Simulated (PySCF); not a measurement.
# One shape, several levels: C2H4 (SMILES C=C)

Aim: a comparison of 6 runs (B3LYP/def2-TZVP, BHLYP/def2-TZVP, CAM-B3LYP/def2-TZVP, PBE0/def2-TZVP, r2SCAN/def2-TZVP, wB97M-V/def2-TZVP) of C2H4. 

The calculation is run with PySCF 2.14.0.

1 further run of the same task is left out (set aside as unsound or not needed).

**Experimental background.**

Ethylene is a planar molecule of D₂h symmetry, its two CH₂ groups joined by a σ and a π bond, and the spin–spin couplings map this framework. They were measured by ¹³C NMR on gaseous, doubly enriched ¹³C₂H₄ at room temperature and extrapolated to zero density. The one-bond couplings are ¹J(C,C) = 67.92 ± 0.02 Hz and ¹J(C,H) = 156.03 ± 0.02 Hz, and ²J(C,H) is −2.55 Hz [1]. Between protons the coupling is 2.53 Hz within a CH₂ group, 11.81 Hz cis and 19.18 Hz trans across the double bond, each ± 0.02 Hz [1]. The absolute shieldings of the isolated molecule, referenced to external liquid TMS, are 64.367 ± 0.003 ppm for ¹³C and 25.462 ± 0.002 ppm for ¹H [1].

The molecular symmetry divides the vibrations into infrared-active and infrared-inactive sets. Gas-phase fundamentals quoted from earlier work include the active modes ν₇ (CH₂ wag) at 949.3, ν₁₂ (CH₂ scissoring) at 1443.5, ν₁₁ (CH stretch) at 2988.7 and ν₉ (CH stretch) at 3105.5 cm⁻¹, and the inactive ν₈ at 943 and ν₃ (scissoring) at 1342 cm⁻¹ [4]. Anharmonicity is decisive for the CH stretches, whose harmonic wavenumbers lie higher by roughly 150 cm⁻¹.

Condensed surroundings move these bands unevenly. For ethylene held in a type I clathrate hydrate at 6 K, tentative assignments put ν₇ at 949.54, a component of ν₁₂ at 1434.79, ν₁₁ at 2974.33 and ν₉ at 3090.16 cm⁻¹ [4]. The wag is thus almost unmoved, while the CH stretches fall by 14–15 cm⁻¹. Bands tentatively given to ν₈ (937.25), ν₄ (1023.79), ν₆ (1222.66) and ν₃ (1338.13 cm⁻¹) also appear there [4], presumably because the water cage lowers the symmetry. Ethylene formed by adding hydrogen atoms to C₂H₂ ice at 10 K shows ν₇ at 956 and ν₁₂ at 1437 cm⁻¹ in reflection–absorption spectra [3]; the wag is here about 7 cm⁻¹ above its gas value.

Ethylene gas flowing in argon over activated carbon gave bands at 950, 1420, 2970 and 3129 cm⁻¹ [5]. The first agrees with ν₇. The others lie 19–24 cm⁻¹ from the nearest infrared-active gas-phase fundamentals listed here, possibly because they mark maxima of rotational envelopes, and are doubtful as band origins.

The π electrons give rise to the first strong absorption in the vacuum ultraviolet. At 1 mbar, ethylene gas shows a doublet with peaks at 172.8 and 174.1 nm [6], or 7.1–7.2 eV. The peaks stand on a continuum, and added argon shifts them to the red [6]. They fall where the π→3s Rydberg transition is known to begin, overlapping the broad π→π* band, so neither is a vertical π→π* energy.

Although it has no dipole moment, the neutral molecule binds a positron: resonant annihilation in low-pressure gas gives a binding energy of 20 ± 10 meV, the wide error bar reflecting additional uncertainties in the measurement [2].

Sources

[1] "Gas-Phase Studies of NMR Shielding and Indirect Spin–Spin Coupling in 13C-Enriched Ethane and Ethylene" (2024, doi:10.3390/molecules29184460)
[2] "Effect of chlorination on positron binding to hydrocarbons: experiment and theory" (2021, arXiv:2104.05338)
[3] "Formation of complex molecules in translucent clouds: Acetaldehyde, vinyl alcohol, ketene, and ethanol via nonenergetic processing of C2H2 ice" (2020, arXiv:2002.06971)
[4] "Infrared spectroscopy of clathrate hydrates for planetary science: the ethylene case" (2021, arXiv:2104.07107)
[5] "Ethylene Elimination Using Activated Carbons Obtained from Baru (Dipteryx alata vog.) Waste and Impregnated with Copper Oxide" (2024, doi:10.3390/molecules29122717)
[6] "Absorption spectroscopy of xenon and ethylene-noble gas mixtures at high pressure: Towards Bose-Einstein condensation of vacuum ultraviolet photons" (2016, arXiv:1608.00502)

This is context; the session makes no direct comparison.

### Step 1. The system as given

C2H4: 6 atoms, total charge 0, spin state singlet. SMILES: `C=C`. The C2–H5 distance was set to 1.410 Å, away from the relaxed value.

Bond lengths: C1–C2 1.323 Å, C1–H3 1.085 Å, C1–H4 1.085 Å, C2–H6 1.085 Å. Angles: C1–C2–H6 121.7°, C2–C1–H3 121.7°, C2–C1–H4 121.7°, H3–C1–H4 116.7°. A long bond or contact: C2–H5 1.410 Å.

### Step 2. A single-point energy at B3LYP/def2-TZVP (run 1)

File input.py:

```python
from pyscf import gto, dft

mol = gto.M(
    atom=[
    ('C', (-0.051569, -0.871761, 0.082677)),
    ('C', (0.123361, 0.408119, 0.368307)),
    ('H', (0.067851, -1.644561, 0.834437)),
    ('H', (-0.321569, -1.200921, -0.915003)),
    ('H', (-0.032090, 1.412740, -0.608910)),
    ('H', (0.393381, 0.737269, 1.365977)),
],
    verbose=3,
    max_memory=1860,
    basis='def2-tzvp',
)

mf = dft.RKS(mol)
mf.xc = 'b3lyp'
mf.grids.level = 5
mf.conv_tol = 1e-10
mf.kernel()
if not mf.converged:
    mf = mf.newton().run(mf.mo_coeff, mf.mo_occ)

e_tot = mf.e_tot
print(f'total energy: {e_tot:.8f} hartree')
```

Launch:

```
OMP_NUM_THREADS=1 python input.py
```

The program printed:

```text
converged SCF energy = -78.585246777232
total energy: -78.58524678 hartree
```

Wall time 8.1 s (1 thread of Arm Neoverse V2, shared host); peak memory 0.41 GiB.

### Step 3. A single-point energy at BHLYP/def2-TZVP (run 2)

File input.py:

```python
from pyscf import gto, dft

mol = gto.M(
    atom='''
C     -0.097451    -1.647390     0.156237
C      0.233119     0.771233     0.695999
H      0.128220    -3.107770     1.576857
H     -0.607677    -2.269412    -1.729105
H     -0.060641     2.669692    -1.150673
H      0.743382     1.393236     2.581322
''',
    max_memory=1860,
    verbose=3,
    basis='def2-tzvp',
    unit='bohr',
)

ks = dft.RKS(mol)
ks.xc = 'bhandhlyp'
ks.grids.level = 5
ks.conv_tol = 1e-10
ks.kernel()
if not ks.converged:
    ks = ks.newton().run(ks.mo_coeff, ks.mo_occ)

energy = ks.e_tot
print('Final energy', energy)
```

Launch:

```
OMP_NUM_THREADS=1 python input.py
```

The program printed:

```text
converged SCF energy = -78.5219737883461
Final energy -78.52197378834609
```

Run time: 7.8 s. Hardware: 1 thread of Arm Neoverse V2, shared host; peak memory 0.41 GiB.

Runs 3 to 5 aren't shown in full; the table further down has their settings and results.

### Step 4. A single-point energy at wB97M-V/def2-TZVP (run 6)

File calc.py:

```python
from pyscf import gto, dft

system = gto.M(
    atom='''
C       -0.051569      -0.871761       0.082677
C        0.123361       0.408119       0.368307
H        0.067851      -1.644561       0.834437
H       -0.321569      -1.200921      -0.915003
H       -0.032090       1.412740      -0.608910
H        0.393381       0.737269       1.365977
''',
    verbose=3,
    max_memory=1860,
    basis='def2-tzvp',
    charge=0,
)

mf = dft.RKS(system)
mf.xc = 'wb97m-v'
mf.conv_tol = 1e-10
mf.grids.level = 5
mf.nlcgrids.level = 1
mf.kernel()
if not mf.converged:
    mf = mf.newton().run(mf.mo_coeff, mf.mo_occ)

e_final = mf.e_tot
print('Final energy', e_final)
```

Launch:

```
OMP_NUM_THREADS=1 python calc.py
```

The program printed:

```text
converged SCF energy = -78.5267448354628
Final energy -78.52674483546276
```

Wall time 34 s (1 thread of Arm Neoverse V2, shared host); peak memory 0.47 GiB.

### Step 5. Overview of the runs

```tsv
run	level	nlc grid	energy (Eh)	dipole moment (D)	HOMO energy (eV)	LUMO energy (eV)	wall time
1	B3LYP/def2-TZVP	–	-78.585247	0.26	-7.75	-0.16	8.1 s
2	BHLYP/def2-TZVP	–	-78.521974	0.25	-8.96	1.22	7.8 s
3	CAM-B3LYP/def2-TZVP	–	-78.528191	0.24	-9.36	1.26	11 s
4	PBE0/def2-TZVP	–	-78.473179	0.24	-7.98	0.12	7.8 s
5	r2SCAN/def2-TZVP	–	-78.522693	0.27	-7.04	-0.69	17 s
6	wB97M-V/def2-TZVP	1	-78.526745	0.26	-10.30	2.25	34 s
```

### Step 6. What came out

| quantity | value |
| --- | --- |
| run 6: total energy | -78.52674 Eh |
| run 6: dipole moment | 0.26 D |
| run 6: HOMO energy | -10.30 eV |
| run 6: LUMO energy | 2.25 eV |
| run 6: HOMO–LUMO gap | 12.55 eV |

The dipole moment (its size) runs from 0.24 D (CAM-B3LYP/def2-TZVP) to 0.27 D (r2SCAN/def2-TZVP). The HOMO–LUMO gap runs from 6.35 eV (r2SCAN/def2-TZVP) to 12.55 eV (wB97M-V/def2-TZVP). Totals of different functionals can't be ranked against each other. All runs together took 85 s, the longest 34 s.
